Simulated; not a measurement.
Chalcopyrite AgGaS2, treated with r²SCAN (plane waves, PAW).

Numerical settings: plane-wave cutoff 560 eV, 8×8×8 k mesh, Fermi–Dirac smearing 0.01 eV, no spin polarisation, scalar-relativistic PAW data made under PBE.

Shape and atoms are relaxed at each volume.

Pressure at four volumes; x = ln(V/21.523 Å³). One pressure is withheld.

```
V (Å³/atom)        x  P (GPa)
-----------  -------  -------
20.662       -0.0408        ?
21.092       -0.0202     1.43
21.523        0.0000    -0.02
22.383        0.0392    -2.45
```

Problem. Pass a parabola P(x) through the three rows shown, estimate the bulk modulus and its pressure derivative near zero pressure, and predict the withheld pressure.

Solution. Slopes between the rows: (-0.02 − (1.43))/(0.0000 − (-0.0202)) = -71.78 and (-2.45 − (-0.02))/(0.0392 − (0.0000)) = -61.99 GPa. Their difference over the span 0.0594 is c = 9.79/0.0594 = 164.8 GPa, so P(x) = 1.43 + (-71.78)(x − (-0.0202)) + 164.8 (x − (-0.0202))(x − (0.0000)). At the middle row B = −dP/dx = −[-71.78 + 164.8 × 0.0202] = 68.5 GPa, and B′ = dB/dP = 2c/B = 4.8. At x = -0.0408 the parabola gives 3.05 GPa; the run gives 3.05 GPa. The Birch–Murnaghan fit to the energies at all volumes has B0 = 68.3 GPa and B′ = 4.7.

Measured, for comparison: bulk modulus 67 GPa (temperature not stated, no zero-point or thermal correction, sources range from 60.0 to 72.2; as tabulated in Toher et al. (2017), arXiv:1611.05714). Computed less measured: bulk modulus +1.9 % (inside the range of the sources held). A static lattice is as a rule a little smaller and stiffer than an uncorrected measurement, which can account for part of this in the bulk modulus.
